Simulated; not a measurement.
# Zinc-blende HgS (metastable phase): properties by level of theory

Reference values: lattice constant a 5.841 Å (measured, 295 K, not corrected to a static lattice; as tabulated in Cardona et al. (2009), arXiv:0908.2634).

| level (code) | equilibrium lattice constant a (Å) | bulk modulus B0 (GPa) | band gap (eV) |
|---|---|---|---|
| PBE+SOC | ___ | ___ | ___ |
| RPBE | 6.077 | ___ | 0.00 |
| PBE-D3(BJ) | 5.914 | 56.5 | 0.00 |
| PBE-D4 | 5.915 | 56.7 | 0.00 |
| HSE06 | 5.923 | ___ | ___ |
| Hartree–Fock | 6.062 | ___ | ___ |

**Question.** Fill in the missing entries.

**Answer.** 
- PBE+SOC, equilibrium lattice constant a (Å): 5.968
- PBE+SOC, bulk modulus B0 (GPa): 51.9
- PBE+SOC, band gap (eV): 0.04
- RPBE, bulk modulus B0 (GPa): 43.0
- HSE06, bulk modulus B0 (GPa): 59.4
- HSE06, band gap (eV): 0.43
- Hartree–Fock, bulk modulus B0 (GPa): 58.0
- Hartree–Fock, band gap (eV): 6.53

Computed values are for a static lattice. Spin–orbit coupling is included only where a level's name says +SOC; with heavier elements it often lowers gaps, but it can also open a small gap where bands touch without it, as under PBE here. A gap of zero means that the bands touch or overlap; how far they overlap is not shown.  Band gaps are at the measured cell; PBE-D3(BJ) at the level's own relaxed cell; PBE-D4 at the level's own equilibrium cell. Cutoffs and k meshes differ between the levels. The program's density-functional and Hartree–Fock values are scalar-relativistic unless marked +SOC, with PAW data made under PBE.

Caveats: the equilibrium cell's volume is over a tenth larger than the measured one under RPBE and Hartree–Fock, with the zinc-blende structure held fixed. The program's density-functional and Hartree–Fock values are scalar-relativistic unless marked +SOC, with PAW data made under PBE.

Static lattice: no zero-point or thermal effects.
